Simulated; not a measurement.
# SiH₂ (triplet): one geometry, many settings at scale of all distances = 1.127

What do other methods and options give for SiH₂ (triplet) at this geometry, and how long do they take?

The runs use an electronic-structure code, Gaussian basis; the settings change from run to run.

17 further runs of the same task are left out: 10 that didn't finish, 7 set aside as unsound or not needed.

### Step 1. The geometry

The geometry derives from a PBE0/def2-TZVP stationary point (not a proven minimum). All distances are scaled together.

3 atoms, charge 0, spin multiplicity 3.

Atoms are counted from 1 here; the program's logs count them from 0.

Bond lengths: Si1–H2 1.675 Å, Si1–H3 1.675 Å. Angles: H2–Si1–H3 118.7°.

### Step 2. CASCI(6,5)/cc-pVDZ

Contents of in.yaml:

```yaml
crystal:
  periodic: [false, false, false]
  atoms:
    - {symbol: Si, position_ang: [0.000000, -0.057184, 0.000000]}
    - {symbol: H, position_ang: [0.000000, 0.796692, -1.440727]}
    - {symbol: H, position_ang: [0.000000, 0.796690, 1.440728]}
basis:
  gaussian: {orbitals: cc-pVDZ}
magnetization: {spin_polarized: false, initial_magnetization: 2}
hamiltonian: {pseudopotentials: {relativity: scalar}}
correlation: {active_space: {window: {electrons: 6, orbitals: 5}, fixed_orbitals: true, states: [{multiplicity: 3, weights: [1, 1, 0.5, 1]}, {multiplicity: 5, weights: [1]}], root: 0}}
scf: {lower_state_search: off}
```

Started as:

```bash
dft run in.yaml --threads 1 --pin off --events-out ev --progress --plain --max-ram 2393MiB
```

Log:

```text
Functional definition: HF
  name "HF"
  cite "Fock, Z. Phys. 61, 126 (1930) doi:10.1007/BF01340294"
  parent pbe
  exchange = exact_x
  correlation = 0
these checks for a lower state are left out or cut short: stability, starts, cluster_reference, orbital_swaps, neighbouring_geometries, increment
506 factors; integrals over basis functions are off by at most 1.1e-7 eV
mean field evaluation 1: about -7905.1157 eV, gradient 6.8e0 eV
mean field evaluation 2: about -7905.1163 eV, gradient 6.8e0 eV
mean field evaluation 4: about -7905.7615 eV, gradient 7.3e-1 eV
mean field evaluation 8: about -7905.7717 eV, gradient 7.8e-4 eV
mean field -7905.77169270 eV, -290.5317509822 hartree, gradient 2.8e-6 eV, S^2 2.000000; 0 other end points of the search recorded, 0 dependent functions left out
reference -7905.77169270 eV, -290.5317509822 hartree; 9, 7 occupied and 19, 21 virtual orbitals, 506 factors
state -7905.96490308 eV, -290.5388513328 hartree
state -7901.47486497 eV, -290.3738454756 hartree
state -7900.54916461 eV, -290.3398266149 hartree
state -7899.60012402 eV, -290.3049500164 hartree
state -7898.95324942 eV, -290.2811778132 hartree
Total energy: -7905.96490308 eV, -290.5388513328 hartree
Relativity: scalar
Checks for a lower state left out: stability, starts, cluster_reference, orbital_swaps, neighbouring_geometries, increment
```

Run time: 0.15 s. Hardware: 1 thread of Arm Neoverse V2, shared host.

From the report: 24 determinants; active occupations (of the averaged states) 1.97, 1.66, 0.91, 0.79, 0.67.

### Step 3. MP2 on ROHF/cc-pVDZ

Contents of in.yaml:

```yaml
crystal:
  periodic: [false, false, false]
  atoms:
    - {symbol: Si, position_ang: [0.000000, -0.057184, 0.000000]}
    - {symbol: H, position_ang: [0.000000, 0.796692, -1.440727]}
    - {symbol: H, position_ang: [0.000000, 0.796690, 1.440728]}
basis:
  gaussian: {orbitals: cc-pVDZ}
magnetization: {spin_polarized: false, initial_magnetization: 2}
correlation: {method: mp2, electrons: valence}
scf: {lower_state_search: light}
```

Launched as before.

Log:

```text
Functional definition: HF
  name "HF"
  cite "Fock, Z. Phys. 61, 126 (1930) doi:10.1007/BF01340294"
  parent pbe
  exchange = exact_x
  correlation = 0
273 factors; integrals over basis functions are off by at most 9.8e-4 eV
mean field evaluation 1: about -7890.3593 eV, gradient 6.9e0 eV
mean field evaluation 2: about -7890.3600 eV, gradient 6.9e0 eV
mean field evaluation 4: about -7891.0075 eV, gradient 7.3e-1 eV
mean field evaluation 8: about -7891.0176 eV, gradient 7.4e-4 eV
mean field -7891.01757188 eV, -289.9895470426 hartree, gradient 2.7e-6 eV, S^2 2.000000; 0 other end points of the search recorded, 0 dependent functions left out
mean field evaluation 16: about -7891.0638 eV, gradient 3.3e-1 eV
5 core orbitals not correlated: weight in the atoms' cores, before any rotation towards them, 1.000 or more for the frozen orbitals, at most 0.000 for the correlated occupied ones
reference -7891.01757188 eV, -289.9895470426 hartree; 4, 2 occupied and 19, 21 virtual orbitals, 273 factors
second order -2.02782004 eV of doubles, -0.03348583 eV of singles
Total energy: -7893.07887775 eV, -290.0652986363 hartree
```

Run time: 0.12 s. Hardware: 1 thread of Arm Neoverse V2, shared host.

### Step 4. MRCISD+Q(4,4)/cc-pVDZ

Changes to in.yaml since step 3:

```diff
@@ -9,3 +9,2 @@
 magnetization: {spin_polarized: false, initial_magnetization: 2}
-correlation: {method: mp2, electrons: valence}
-scf: {lower_state_search: light}
+correlation: {method: fic_mrcisd_q, electrons: all, active_space: {window: {electrons: 4, orbitals: 4}}}
```

The command is unchanged.

Log:

```text
Functional definition: HF
  name "HF"
  cite "Fock, Z. Phys. 61, 126 (1930) doi:10.1007/BF01340294"
  parent pbe
  exchange = exact_x
  correlation = 0
273 factors; integrals over basis functions are off by at most 9.8e-4 eV
mean field evaluation 1: about -7890.3593 eV, gradient 6.9e0 eV
mean field evaluation 2: about -7890.3600 eV, gradient 6.9e0 eV
mean field evaluation 4: about -7891.0075 eV, gradient 7.3e-1 eV
mean field evaluation 8: about -7891.0176 eV, gradient 7.4e-4 eV
mean field -7891.01757188 eV, -289.9895470426 hartree, gradient 2.7e-6 eV, S^2 2.000000; 0 other end points of the search recorded, 0 dependent functions left out
reference -7891.01757188 eV, -289.9895470426 hartree; 9, 7 occupied and 19, 21 virtual orbitals, 273 factors
state -7891.51667826 eV, -290.0078888638 hartree
contracted CI cycle   1: correlation 0.00000000 eV, 0.0000000000 hartree, residual 1.19e1 eV
contracted CI cycle   2: correlation -2.19858544 eV, -0.0807965247 hartree, residual 2.67e0 eV
contracted CI cycle   3: correlation -2.31640324 eV, -0.0851262488 hartree, residual 7.98e-1 eV
contracted CI cycle   4: correlation -2.32830855 eV, -0.0855637612 hartree, residual 2.44e-1 eV
contracted CI cycle   5: correlation -2.32964206 eV, -0.0856127666 hartree, residual 9.10e-2 eV
contracted CI cycle   6: correlation -2.32983428 eV, -0.0856198307 hartree, residual 3.79e-2 eV
contracted CI cycle   7: correlation -2.32986764 eV, -0.0856210565 hartree, residual 1.60e-2 eV
contracted CI cycle   8: correlation -2.32987349 eV, -0.0856212713 hartree, residual 6.45e-3 eV
contracted CI cycle   9: correlation -2.32987438 eV, -0.0856213042 hartree, residual 2.23e-3 eV
contracted CI cycle  10: correlation -2.32987447 eV, -0.0856213076 hartree, residual 7.22e-4 eV
state -7891.51667826 eV, -290.0078888638 hartree; corrected -7893.98957256 eV, -290.0987660533 hartree
Total energy: -7893.98957256 eV, -290.0987660533 hartree
```

Wall time 0.6 s (1 thread of Arm Neoverse V2, shared host).

From the report: 18 determinants; active occupations 1.97, 1.00, 1.00, 0.03.

### Step 5. MRCISD+Q(relaxed)(8,6)/STO-3G

Contents of in.yaml:

```yaml
crystal:
  periodic: [false, false, false]
  atoms:
    - {symbol: Si, position_ang: [0.000000, -0.057184, 0.000000]}
    - {symbol: H, position_ang: [0.000000, 0.796692, -1.440727]}
    - {symbol: H, position_ang: [0.000000, 0.796690, 1.440728]}
basis:
  gaussian: {orbitals: STO-3G}
magnetization: {spin_polarized: false, initial_magnetization: 2}
correlation: {method: fic_mrcisd_q_relaxed, electrons: all, active_space: {window: {electrons: 8, orbitals: 6}}}
```

The command is unchanged.

Log:

```text
Functional definition: HF
  name "HF"
  cite "Fock, Z. Phys. 61, 126 (1930) doi:10.1007/BF01340294"
  parent pbe
  exchange = exact_x
  correlation = 0
115 factors; integrals over basis functions are off by at most 1.1e-5 eV
mean field evaluation 1: about -7798.1289 eV, gradient 4.5e0 eV
mean field evaluation 2: about -7798.1340 eV, gradient 4.5e0 eV
mean field evaluation 4: about -7798.5896 eV, gradient 1.8e-1 eV
mean field evaluation 8: about -7798.5896 eV, gradient 2.9e-5 eV
mean field -7798.58957511 eV, -286.5928808114 hartree, gradient 2.8e-6 eV, S^2 2.000000; 0 other end points of the search recorded, 0 dependent functions left out
reference -7798.58957511 eV, -286.5928808114 hartree; 9, 7 occupied and 2, 4 virtual orbitals, 115 factors
state -7799.30197547 eV, -286.6190610419 hartree
contracted CI cycle   1: correlation 0.00000000 eV, 0.0000000000 hartree, residual 5.57e0 eV
contracted CI cycle   2: correlation -0.70099335 eV, -0.0257610305 hartree, residual 2.96e0 eV
contracted CI cycle   3: correlation -0.77318003 eV, -0.0284138422 hartree, residual 4.65e-1 eV
contracted CI cycle   4: correlation -0.77593381 eV, -0.0285150417 hartree, residual 1.12e-1 eV
contracted CI cycle   5: correlation -0.77613403 eV, -0.0285223994 hartree, residual 4.54e-2 eV
contracted CI cycle   6: correlation -0.77617739 eV, -0.0285239930 hartree, residual 1.76e-2 eV
contracted CI cycle   7: correlation -0.77618447 eV, -0.0285242531 hartree, residual 7.61e-3 eV
contracted CI cycle   8: correlation -0.77618544 eV, -0.0285242888 hartree, residual 2.82e-3 eV
contracted CI cycle   9: correlation -0.77618554 eV, -0.0285242925 hartree, residual 9.94e-4 eV
state -7799.30197547 eV, -286.6190610419 hartree; corrected -7800.10136006 eV, -286.6484378837 hartree
WARN: 1 active orbitals are nearly empty or full. The corrections depend on them more than the energy does, and are more stable in an active space without them
Total energy: -7800.10136006 eV, -286.6484378837 hartree
```

Run time: 0.6 s. Hardware: 1 thread of Arm Neoverse V2, shared host.

From the report: 100 determinants; active occupations 2.00, 2.00, 1.95, 1.00, 1.00, 0.05. The report marks this result as in doubt.

### Step 6. CCSDT on UHF/cc-pVDZ

Contents of in.yaml:

```yaml
crystal:
  periodic: [false, false, false]
  atoms:
    - {symbol: Si, position_ang: [0.000000, -0.057184, 0.000000]}
    - {symbol: H, position_ang: [0.000000, 0.796692, -1.440727]}
    - {symbol: H, position_ang: [0.000000, 0.796690, 1.440728]}
basis:
  gaussian: {orbitals: cc-pVDZ}
magnetization: {spin_polarized: true, initial_magnetization: 2}
hamiltonian: {pseudopotentials: {relativity: scalar}}
correlation: {method: ccsdt, electrons: outside_noble_gas}
```

The command is unchanged.

Log:

```text
Functional definition: HF
  name "HF"
  cite "Fock, Z. Phys. 61, 126 (1930) doi:10.1007/BF01340294"
  parent pbe
  exchange = exact_x
  correlation = 0
506 factors; integrals over basis functions are off by at most 1.1e-7 eV
mean field evaluation 1: about -7905.1794 eV, gradient 6.1e0 eV
mean field evaluation 2: about -7905.1804 eV, gradient 6.0e0 eV
mean field evaluation 4: about -7905.8063 eV, gradient 7.0e-1 eV
mean field evaluation 8: about -7905.8229 eV, gradient 2.7e-3 eV
mean field evaluation 16: about -7905.8212 eV, gradient 1.7e-1 eV
mean field -7905.82288482 eV, -290.5336322578 hartree, gradient 4.0e-6 eV, S^2 2.005212; 0 other end points of the search recorded, 0 dependent functions left out
5 core orbitals not correlated: weight in the atoms' cores, before any rotation towards them, 1.000 or more for the frozen orbitals, at most 0.000 for the correlated occupied ones
reference -7905.82288482 eV, -290.5336322578 hartree; 4, 2 occupied and 19, 21 virtual orbitals, 506 factors
second order -2.01394927 eV of doubles, -0.00000000 eV of singles
cycle   1  -2.45791993 eV  change   -4.4e-1 eV  update   6.1e-2
cycle   2  -2.72621882 eV  change   -2.7e-1 eV  update   2.9e-2
cycle   3  -2.75269005 eV  change   -2.6e-2 eV  update   1.0e-2
cycle   4  -2.75948747 eV  change   -6.8e-3 eV  update   4.3e-3
cycle   5  -2.75863292 eV  change    8.5e-4 eV  update   1.7e-3
cycle   6  -2.75866025 eV  change   -2.7e-5 eV  update   5.9e-4
cycle   7  -2.75909378 eV  change   -4.3e-4 eV  update   2.2e-4
cycle   8  -2.75909921 eV  change   -5.4e-6 eV  update   6.9e-5
cycle   9  -2.75904255 eV  change    5.7e-5 eV  update   2.7e-5
cycle  10  -2.75904434 eV  change   -1.8e-6 eV  update   1.3e-5
cycle  11  -2.75904857 eV  change   -4.2e-6 eV  update   5.8e-6
cycle  12  -2.75904951 eV  change   -9.3e-7 eV  update   2.4e-6
cycle  13  -2.75904721 eV  change    2.3e-6 eV  update   9.9e-7
cycle  14  -2.75904674 eV  change    4.8e-7 eV  update   3.4e-7
Total energy: -7908.58193155 eV, -290.6350253552 hartree
Relativity: scalar
```

Wall time 0.9 s (1 thread of Arm Neoverse V2, shared host).

From the report: ⟨S²⟩ of the determinant 2.005 (pure triplet: 2.00); correlation -2.7590 eV; T1 0.019; largest double amplitude 0.06.

### Step 7. NEVPT4(SD)(2,5)/cc-pVDZ

Contents of in.yaml:

```yaml
crystal:
  periodic: [false, false, false]
  atoms:
    - {symbol: Si, position_ang: [0.000000, -0.057184, 0.000000]}
    - {symbol: H, position_ang: [0.000000, 0.796692, -1.440727]}
    - {symbol: H, position_ang: [0.000000, 0.796690, 1.440728]}
basis:
  gaussian: {orbitals: cc-pVDZ}
magnetization: {spin_polarized: false, initial_magnetization: 2}
correlation: {method: fic_nevpt4_sd, electrons: all, active_space: {window: {electrons: 2, orbitals: 5}}}
```

Launched as before.

Log:

```text
Functional definition: HF
  name "HF"
  cite "Fock, Z. Phys. 61, 126 (1930) doi:10.1007/BF01340294"
  parent pbe
  exchange = exact_x
  correlation = 0
273 factors; integrals over basis functions are off by at most 9.8e-4 eV
mean field evaluation 1: about -7890.3593 eV, gradient 6.9e0 eV
mean field evaluation 2: about -7890.3600 eV, gradient 6.9e0 eV
mean field evaluation 4: about -7891.0075 eV, gradient 7.3e-1 eV
mean field evaluation 8: about -7891.0176 eV, gradient 7.4e-4 eV
mean field -7891.01757188 eV, -289.9895470426 hartree, gradient 2.7e-6 eV, S^2 2.000000; 0 other end points of the search recorded, 0 dependent functions left out
reference -7891.01757188 eV, -289.9895470426 hartree; 9, 7 occupied and 19, 21 virtual orbitals, 273 factors
state -7891.11425884 eV, -289.9931002230 hartree
state -7891.11425884 eV, -289.9931002230 hartree; corrected -7893.86567446 eV, -290.0942128822 hartree
WARN: 1 active orbitals are nearly empty or full. The corrections depend on them more than the energy does, and are more stable in an active space without them
Total energy: -7893.86567446 eV, -290.0942128822 hartree
```

Wall time 0.66 s (1 thread of Arm Neoverse V2, shared host).

From the report: 8 determinants; active occupations 1.00, 1.00, 0.00, 0.00, 0.00. The report marks this result as in doubt.

### Step 8. CASSCF(2,8)/6-31G*

Contents of in.yaml:

```yaml
crystal:
  periodic: [false, false, false]
  atoms:
    - {symbol: Si, position_ang: [0.000000, -0.057184, 0.000000]}
    - {symbol: H, position_ang: [0.000000, 0.796692, -1.440727]}
    - {symbol: H, position_ang: [0.000000, 0.796690, 1.440728]}
basis:
  gaussian: {orbitals: "6-31G*"}
magnetization: {spin_polarized: false, initial_magnetization: 2}
hamiltonian: {pseudopotentials: {relativity: none}}
correlation: {active_space: {window: {electrons: 2, orbitals: 8}, states: [{multiplicity: 3, weights: [1, 1, 1]}]}}
scf: {lower_state_search: full}
```

Launched as before.

Log:

```text
Functional definition: HF
  name "HF"
  cite "Fock, Z. Phys. 61, 126 (1930) doi:10.1007/BF01340294"
  parent pbe
  exchange = exact_x
  correlation = 0
382 factors; integrals over basis functions are off by at most 3.4e-8 eV
mean field evaluation 1: about -7889.8020 eV, gradient 6.7e0 eV
mean field evaluation 2: about -7889.8035 eV, gradient 6.7e0 eV
mean field evaluation 4: about -7890.4215 eV, gradient 6.7e-1 eV
mean field evaluation 8: about -7890.4294 eV, gradient 9.1e-4 eV
mean field evaluation 16: about -7889.2428 eV, gradient 1.1e1 eV
mean field evaluation 32: about -7890.4294 eV, gradient 5.7e-4 eV
mean field -7890.42944735 eV, -289.9679338648 hartree, gradient 3.8e-6 eV, S^2 2.000000; 4 other end points of the search recorded, 0 dependent functions left out
reference -7890.42944735 eV, -289.9679338648 hartree; 9, 7 occupied and 14, 16 virtual orbitals, 382 factors
state -7890.43674848 eV, -289.9682021765 hartree
state -7885.81572785 eV, -289.7983828007 hartree
state -7885.36467414 eV, -289.7818068824 hartree
Total energy: -7887.20571682 eV, -289.8494639532 hartree
```

Wall time 0.84 s (1 thread of Arm Neoverse V2, shared host).

From the report: 64 determinants; active occupations (of the averaged states) 1.00, 0.33, 0.33, 0.33, 0.00, 0.00, 0.00, 0.00.

### Step 9. CASCI(4,3)/def2-SVP

Contents of in.yaml:

```yaml
crystal:
  periodic: [false, false, false]
  atoms:
    - {symbol: Si, position_ang: [0.000000, -0.057184, 0.000000]}
    - {symbol: H, position_ang: [0.000000, 0.796692, -1.440727]}
    - {symbol: H, position_ang: [0.000000, 0.796690, 1.440728]}
basis:
  gaussian: {orbitals: def2-SVP, fitting: {mean_field: def2-universal-jkfit}}
magnetization: {spin_polarized: false, initial_magnetization: 2}
correlation: {active_space: {window: {electrons: 4, orbitals: 3}, fixed_orbitals: true, states: [{multiplicity: 3, weights: [0.5, 1, 1]}]}}
```

The command is unchanged.

Log:

```text
Functional definition: HF
  name "HF"
  cite "Fock, Z. Phys. 61, 126 (1930) doi:10.1007/BF01340294"
  parent pbe
  exchange = exact_x
  correlation = 0
164 factors; integrals over basis functions are off by at most 4.5e-1 eV
mean field evaluation 1: about -7887.8436 eV, gradient 6.9e0 eV
mean field evaluation 2: about -7888.3630 eV, gradient 2.2e0 eV
mean field evaluation 4: about -7888.4582 eV, gradient 1.6e-1 eV
mean field -7888.45874427 eV, -289.8955118624 hartree, gradient 2.0e-6 eV, S^2 2.000000; 0 other end points of the search recorded, 0 dependent functions left out
reference -7888.45874427 eV, -289.8955118624 hartree; 9, 7 occupied and 19, 21 virtual orbitals, 164 factors
state -7888.45874427 eV, -289.8955118624 hartree
state -7882.63880480 eV, -289.6816330320 hartree
state -7881.36249600 eV, -289.6347295487 hartree
Total energy: -7883.29226917 eV, -289.7056474047 hartree
```

Run time: 0.09 s. Hardware: 1 thread of Arm Neoverse V2, shared host.

From the report: 2 determinants; active occupations (of the averaged states) 1.40, 1.40, 1.20.

### Step 10. BCCD/6-31G

Contents of in.yaml:

```yaml
crystal:
  periodic: [false, false, false]
  atoms:
    - {symbol: Si, position_ang: [0.000000, -0.057184, 0.000000]}
    - {symbol: H, position_ang: [0.000000, 0.796692, -1.440727]}
    - {symbol: H, position_ang: [0.000000, 0.796690, 1.440728]}
basis:
  gaussian: {orbitals: 6-31G}
magnetization: {spin_polarized: false, initial_magnetization: 2}
hamiltonian: {xc: {name: r2SCAN}}
correlation: {method: bccd, electrons: outside_noble_gas}
```

Same command.

Log:

```text
Functional definition: r2SCAN
  name "r2SCAN"
  cite "Furness, Kaplan, Ning, Perdew & Sun, J. Phys. Chem. Lett. 11, 8208 (2020) doi:10.1021/acs.jpclett.0c02405"
  cite "Furness, Kaplan, Ning, Perdew & Sun, J. Phys. Chem. Lett. 11, 9248 (2020) doi:10.1021/acs.jpclett.0c03077"
  parent r2scan
  parameter k0 = 0.174
  parameter k1 = 0.065
  parameter a1 = 4.9479
  exchange = r2scan_x(k0 = k0, k1 = k1, a1 = a1)
  correlation = r2scan_c
204 factors; integrals over basis functions are off by at most 2.2e-4 eV
mean field evaluation 1: about -7904.9689 eV, gradient 2.5e0 eV
mean field evaluation 2: about -7904.9651 eV, gradient 2.5e0 eV
mean field evaluation 4: about -7905.0317 eV, gradient 2.6e-1 eV
mean field evaluation 8: about -7905.0321 eV, gradient 6.6e-4 eV
mean field -7905.03213422 eV, -290.5045727092 hartree, gradient 7.5e-6 eV, S^2 2.000000; 0 other end points of the search recorded, 0 dependent functions left out
mean field evaluation 16: about -7889.7991 eV, gradient 1.8e0 eV
5 core orbitals not correlated: weight in the atoms' cores, before any rotation towards them, 1.000 or more for the frozen orbitals, at most 0.000 for the correlated occupied ones
reference -7889.76987545 eV, -289.9436950447 hartree; 4, 2 occupied and 8, 10 virtual orbitals, 204 factors
second order -1.10036591 eV of doubles, -0.07700201 eV of singles
cycle   1  -1.48759234 eV  change   -3.1e-1 eV  update   5.4e-2
cycle   2  -1.66345703 eV  change   -1.8e-1 eV  update   2.4e-2
cycle   3  -1.67423286 eV  change   -1.1e-2 eV  update   6.8e-3
cycle   4  -1.67631717 eV  change   -2.1e-3 eV  update   2.6e-3
cycle   5  -1.67551642 eV  change    8.0e-4 eV  update   9.2e-4
cycle   6  -1.67539111 eV  change    1.3e-4 eV  update   3.7e-4
cycle   7  -1.67553273 eV  change   -1.4e-4 eV  update   1.4e-4
cycle   8  -1.67547135 eV  change    6.1e-5 eV  update   4.2e-5
cycle   9  -1.67547140 eV  change   -4.5e-8 eV  update   1.1e-5
cycle  10  -1.67547346 eV  change   -2.1e-6 eV  update   2.6e-6
Total energy: -7891.44534891 eV, -290.0052675587 hartree
```

Run time: 0.93 s. Hardware: 1 thread of Arm Neoverse V2, shared host.

From the report: correlation -1.6755 eV; largest double amplitude 0.07.

### Step 11. The runs in one table

Where basis and cores are those of an earlier FCI/cc-pVDZ run (-7893.8247 eV), and the state is the same kind, the miss against it is given. † marks a result that the program doubts.

| level | correlated | functions | energy (eV) | from FCI (meV) | time |
| --- | --- | --- | --- | --- | --- |
| CASCI(6,5)/cc-pVDZ (lowest root of an average, relativity set) |  | 28 | -7905.9649 |  | 0.15 s |
| MP2 on ROHF/cc-pVDZ | valence | 28 | -7893.0789 | 745.8 | 0.12 s |
| MRCISD+Q(4,4)/cc-pVDZ | all | 28 | -7893.9896 |  | 0.6 s |
| MRCISD+Q(relaxed)(8,6)/STO-3G † | all | 11 | -7800.1014 |  | 0.6 s |
| CCSDT on UHF/cc-pVDZ (relativity set) | outside noble gas | 28 | -7908.5819 |  | 0.9 s |
| NEVPT4(SD)(2,5)/cc-pVDZ † | all | 28 | -7893.8657 |  | 0.66 s |
| CASSCF(2,8)/6-31G* (mean of several states) |  | 23 | -7887.2057 |  | 0.84 s |
| CASCI(4,3)/def2-SVP (mean of several states) |  | 28 | -7883.2923 |  | 0.09 s |
| BCCD/6-31G (on r2SCAN orbitals) | outside noble gas | 17 | -7891.4453 |  | 0.93 s |

### Step 12. What came out

```
quantity                                                 value
    runs                                                     9
quickest  CASCI(4,3)/def2-SVP (mean of several states), 0.09 s
 slowest               BCCD/6-31G (on r2SCAN orbitals), 0.93 s
```

Total energies in different bases, with other cores or another treatment of relativity can't be set against each other. BCCD/6-31G (on r2SCAN orbitals) took 10 times as long as CASCI(4,3)/def2-SVP (mean of several states); the jobs differ in more than the method.
